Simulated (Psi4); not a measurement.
# C2H3N (acetonitrile): HF/def2-TZVP

Aim: the energy change on altering one bond length of C2H3N (acetonitrile) at HF/def2-TZVP, from 2 runs. 

The results are computed with Psi4 1.11.

2 further runs of the same task are left out: 2 set aside as unsound or not needed.

**The experiment to reproduce.**

From NIST CCCBDB, for the gas: dipole moment 3.92 D.

How close the calculation comes is told below.

### Step 1. The molecule

C2H3N has 6 atoms, charge 0, and is taken as a singlet. SMILES: `CC#N`. The coordinates come from a PBE0-D4/def2-TZVP relaxation.

Bond lengths: C1–C2 1.449 Å, C2–N3 1.149 Å, C1–H4 1.091 Å, C1–H5 1.091 Å, C1–H6 1.091 Å. Angles: C1–C2–N3 180.0°, C2–C1–H4 110.1°, C2–C1–H5 110.1°, C2–C1–H6 110.1°, H4–C1–H5 108.8°, H4–C1–H6 108.8°, H5–C1–H6 108.8°.

### Step 2. A single-point energy at HF/def2-TZVP

Contents of calc.inp:

```
memory 2.2 GB

molecule {
  0 1
  C     -0.53089966     0.63362517    -0.40491162
  C      1.04864682    -1.25139554     0.79988327
  N      2.30094943    -2.74607442     1.75496975
  H      0.21943500     1.10125680    -2.26735010
  H     -2.45101258    -0.08494319    -0.62213563
  H     -0.58711901     2.34751228     0.73954432
  units au
  symmetry c1
}

set {
  basis def2-TZVP
  puream true
  e_convergence 1e-09
  d_convergence 1e-08
  scf_type pk
}

e_tot, wfn = energy("scf", return_wfn=True)
oeprop(wfn, "MAYER_INDICES", "QUADRUPOLE", "DIPOLE")
print_variables()
```

Started as:

```
$ psi4 -i calc.inp -o calc.out -n 1
```

calc.out:

```text
[...]
  Running in c1 symmetry.
[...]
  Nuclear repulsion =   58.755196711164928
[...]
  Multiplicity = 1
[...]
  Nalpha       = 11
  Nbeta        = 11
[...]
    Number of basis functions: 111
[...]
   @RHF iter   1:  -131.87241223694735   -8.82884e-01   3.89957e-03 ADIIS/DIIS
[...]
   @RHF iter  10:  -131.97751096908181   -6.87237e-11   9.00089e-09 DIIS
[...]
    Orbital Energies [Eh]
    ---------------------
    Doubly Occupied:
       1A    -15.568161     2A    -11.284111     3A    -11.274746
       4A     -1.223116     5A     -1.043009     6A     -0.700092
       7A     -0.631180     8A     -0.631179     9A     -0.556239
      10A     -0.463371    11A     -0.463370
[...]
  @RHF Final Energy:  -131.97751096908181
   => Energetics <=
    Nuclear Repulsion Energy =             58.7551967111649276
    One-Electron Energy =                -293.7882648794621900
    Two-Electron Energy =                 103.0555571992154569
    Total Energy =                       -131.9775109690818056
[...]
 Multipole Moments:
 ------------------------------------------------------------------------------------
     Multipole            Electronic (a.u.)      Nuclear  (a.u.)        Total (a.u.)
 ------------------------------------------------------------------------------------
 L = 1.  Multiply by 2.5417464519 to convert [e a0] to [Debye]
 Dipole X            :          1.7361164           -2.6916652           -0.9555488
 Dipole Y            :         -2.0718354            3.2122445            1.1404091
 Dipole Z            :          1.3242366           -2.0530443           -0.7288077
 Magnitude           :                                                    1.6567339
 L = 2.  Multiply by 1.3450342976 to convert [e a0^2] to [Debye ang]
 Quadrupole XX       :        -53.6580834           39.8621545          -13.7959289
 Quadrupole XY       :         41.5614790          -40.8633564            0.6981226
[...]
```

Run time: 3.3 s. Hardware: 1 thread of Intel Xeon 6975P-C (Granite Rapids), shared host; peak memory 0.48 GiB.

### Step 3. The distorted shape: energy and forces at HF/def2-TZVP

Contents of job.py:

```python
import psi4

psi4.set_memory(2200000000)
psi4.set_num_threads(1)
psi4.core.set_output_file('psi4.out', False)

molecule = psi4.geometry("""
C     -0.698877     0.834063    -0.533050
C      0.554920    -0.662210     0.423280
N      1.217610    -1.453160     0.928690
H     -0.301817     1.081523    -1.518610
H     -1.714957     0.453813    -0.648000
H     -0.728627     1.741013     0.072570
symmetry c1
no_reorient
no_com
""")

psi4.set_options(dict(puream=True, e_convergence=1e-09, d_convergence=1e-08, scf_type='pk'))

e_tot, wfn = psi4.gradient('hf/def2-TZVP', return_wfn=True)
print('gradient / Eh bohr^-1')
print(e_tot.np.round(6))
print(f'energy = {wfn.energy():.10f} Eh')
```

Started as:

```
$ python job.py
```

psi4.out:

```text
[...]
  Running in c1 symmetry.
[...]
  Nuclear repulsion =   50.784985523722156
[...]
  Multiplicity = 1
[...]
  Nalpha       = 11
  Nbeta        = 11
[...]
    Number of basis functions: 111
[...]
   @RHF iter   1:  -131.74890142399653   -1.39480e+00   4.12086e-03 ADIIS/DIIS
[...]
   @RHF iter  11:  -131.86115729618325   -1.29035e-11   5.51031e-09 DIIS
[...]
    Orbital Energies [Eh]
    ---------------------
    Doubly Occupied:
       1A    -15.548756     2A    -11.370881     3A    -11.267954
       4A     -1.195519     5A     -1.002854     6A     -0.641498
       7A     -0.641497     8A     -0.598964     9A     -0.495508
      10A     -0.455007    11A     -0.455007
[...]
  @RHF Final Energy:  -131.86115729618325
   => Energetics <=
    Nuclear Repulsion Energy =             50.7849855237221561
    One-Electron Energy =                -277.9453943141029413
    Two-Electron Energy =                  95.2992514941975344
    Total Energy =                       -131.8611572961832508
[...]
 Multipole Moments:
 ------------------------------------------------------------------------------------
     Multipole            Electronic (a.u.)      Nuclear  (a.u.)        Total (a.u.)
 ------------------------------------------------------------------------------------
 L = 1.  Multiply by 2.5417464519 to convert [e a0] to [Debye]
 Dipole X            :        -10.7642838            9.2863542           -1.4779297
 Dipole Y            :         12.8463888          -11.0825880            1.7638008
 Dipole Z            :         -8.2102743            7.0830148           -1.1272595
 Magnitude           :                                                    2.5624175
[...]
  -Total Gradient:
     Atom            X                  Y                   Z
    ------   -----------------  -----------------  -----------------
       1       -0.012711352923     0.015178490045    -0.009690820081
       2        0.028320860766    -0.033793474957     0.021604188631
       3        0.028531133015    -0.034054712208     0.021758820394
       4       -0.013196166153     0.017530264886    -0.013251935328
       5       -0.016690419657     0.015977520301    -0.011099095745
       6       -0.014254055047     0.019161911932    -0.009321157872
[...]
```

The script printed:

```text
gradient / Eh bohr^-1
[[-0.012711  0.015178 -0.009691]
 [ 0.028321 -0.033793  0.021604]
 [ 0.028531 -0.034055  0.021759]
 [-0.013196  0.01753  -0.013252]
 [-0.01669   0.015978 -0.011099]
 [-0.014254  0.019162 -0.009321]]
energy = -131.8611572962 Eh
```

Run time: 7.2 s. Hardware: 1 thread of Intel Xeon 6975P-C (Granite Rapids), shared host; peak memory 0.48 GiB.

### Step 4. Summary of results

At HF/def2-TZVP:

| quantity | value |
| --- | --- |
| first shape: total energy | -131.97751 Eh |
| first shape: dipole moment | 4.21 D |
| first shape: HOMO energy | -12.61 eV |
| first shape: LUMO energy | 3.24 eV |
| first shape: HOMO–LUMO gap | 15.85 eV |
| distorted shape: total energy | -131.86116 Eh |
| distorted shape: dipole moment | 6.51 D |
| distorted shape: HOMO energy | -12.38 eV |
| distorted shape: LUMO energy | 1.20 eV |
| distorted shape: HOMO–LUMO gap | 13.58 eV |
| distorted shape: largest force on an atom | 2.544 eV/Å |
| energy change with the C1–C2 bond stretched from 1.449 to 2.174 Å | 3.166 eV |

**Reading.** With the C1–C2 bond stretched from 1.449 to 2.174 Å the energy rises by 3.17 eV (305 kJ/mol). The first shape isn't relaxed at this level, so the change isn't measured from a minimum. Experiment gives 3.92 D for the dipole moment (NIST CCCBDB), so the computed value is 0.29 D (7 %) too high.
